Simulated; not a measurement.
We consider black phosphorus, described by r²SCAN-D4 (PAW).

Settings: plane-wave cutoff 500 eV, 12×12×10 k mesh (along the axes of the cell as run), Fermi–Dirac smearing 0.05 eV, scalar-relativistic PAW data made under PBE.

Cell (relaxed at this level):

```
CELL_PARAMETERS angstrom
      1.64824    -5.34461     0.00000
      1.64824     5.34461     0.00000
      0.00000     0.00000     4.46839
ATOMIC_POSITIONS crystal
  P  0.40114 0.59886 0.91450
  P  0.59886 0.40114 0.08550
  P  0.09886 0.90114 0.41450
  P  0.90114 0.09886 0.58550
```

**Question.** Give the computed band gap.

**Answer.** 
* **band gap**: 0.01 eV (under three smearing widths, so not firm)

Measured, for comparison: band gap 0.35 eV (temperature not stated, no zero-point or thermal correction; as tabulated in Das et al. (2018), arXiv:1807.05623). Computed (rounded) less measured: band gap -0.34 eV.

Computed values are for the static lattice.

The result took about 2.1 core-minutes (a rough figure).
